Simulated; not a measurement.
For bcc Na, RPBE (PAW) gives:

- lattice parameter a: 4.289 Å
- bulk modulus: 7.03 GPa
- cohesive energy: 1.02 eV/atom

### Question
What does Hartree–Fock (PAW) give for the same quantities?

### Answer

- lattice constant a: 4.510 Å (grows by 5.2 %)
- bulk modulus: 5.09 GPa (falls by 28 %)
- cohesive energy: 0.22 eV/atom (shrinks by 0.80 eV/atom)

For comparison: lattice constant a 4.214 Å (measured, static lattice: zero-point anharmonic expansion removed, our sources range from 4.207 to 4.214; as tabulated in Mejia-Rodriguez and Trickey (2018), arXiv:1807.09216); bulk modulus 7.9 GPa (measured, 0 K value with the zero-point phonon effect removed, our sources range from 7.63 to 7.91; as tabulated in Mejia-Rodriguez and Trickey (2018), arXiv:1807.09216); cohesive energy 1.12 eV/atom (measured, static lattice: zero-point vibration energy added; as tabulated in Mejia-Rodriguez and Trickey (2018), arXiv:1807.09216).

Changes are worked out from the printed values.

Unless a cell is named, each level is at its own relaxed cell (RPBE 39.45, Hartree–Fock 45.88 Å³/atom).

Caveats: Hartree–Fock's cell is over a tenth larger in volume than the measured one, in the same bcc phase; this level leaves out electron correlation. The program's density-functional and Hartree–Fock values are scalar-relativistic unless marked +SOC, with PAW data made under PBE.
